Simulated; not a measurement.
According to PBE (plane waves, PAW), GaS in the hexagonal phase (P6_3/mmc; Ga on 4f, S on 4f) relaxes to a = 3.630 Å, c = 17.777 Å. Ga has 3 nearest neighbours from 2.36 Å (trigonal pyramidal); S has 3 nearest neighbours from 2.36 Å (trigonal pyramidal). Against the elements it lies at -0.66 eV/atom, with no fitted shifts.

The Kohn–Sham gap is 2.02 eV (indirect). The valence maximum lies on the K–Γ line, 81 % of the way from K and the conduction minimum at Γ.

Measured, for comparison: gap (eV) 2.50 [compiled measured gap; temperature not stated; as given in Manish Kothakonda, Aaron D. Kaplan, Eric B. Isaacs et al., ACS Materials Au (2022), arXiv:2208.02841] against 2.02 (no spin–orbit coupling). The calculation is for a static lattice.

The cell was relaxed with PBE under the symmetry of its start. The volume lies over 15 % above that of the usual cell of this phase: another minimum, or an error of the functional. A crystal of weakly bound layers computed without a dispersion correction: the cell and the soft elastic constants depend strongly on that. The references are the lowest solids computed at this level, not always the standard phases. Spin–orbit coupling is left out wherever it is not named.

Potentials: the later of the program's two PAW sets.
